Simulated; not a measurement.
With the unnamed program at the r²SCAN level (PAW), SnSe2 in the CdI2 type structure (P-3m1) relaxes to a = 3.841 Å, c = 6.527 Å. Sn has 6 nearest neighbours from 2.72 Å (octahedral); Se has 3 nearest neighbours from 2.72 Å (trigonal pyramidal). Against the elements it lies at -0.43 eV/atom, with no fitted shifts.

It is gapped at this level: 1.00 eV (indirect).

Measured, for comparison: gap (eV) 0.98 [indirect; temperature not stated; as given in Joseph M. Gonzalez, Ivan I. Oleynik, Physical review. B. (2016), arXiv:1609.04381] against 1.00 (no spin–orbit coupling); c (Å) 6.140 [temperature not stated; as given in Joseph M. Gonzalez, Ivan I. Oleynik, Physical review. B. (2016), arXiv:1609.04381] against 6.527; ΔH_f (eV/atom) -0.43 [room temperature; 298 K; as given in Yubo Zhang, Daniil A. Kitchaev, Julia Yang et al., npj Computational Materials (2018), doi:10.1038/s41524-018-0065-z] against -0.43. The calculation is for a static lattice.

The r²SCAN relaxation kept the symmetry of its start. A crystal of weakly bound layers computed without a dispersion correction: the cell and the soft elastic constants depend strongly on that. The references are the lowest solids computed at this level, not always the standard phases. Spin–orbit coupling is left out wherever it is not named.

Potentials: the earlier of the program's two PAW sets. The files were generated under PBE; for other functionals the program regenerates the frozen cores, and for LDA and PBEsol the local potential too.
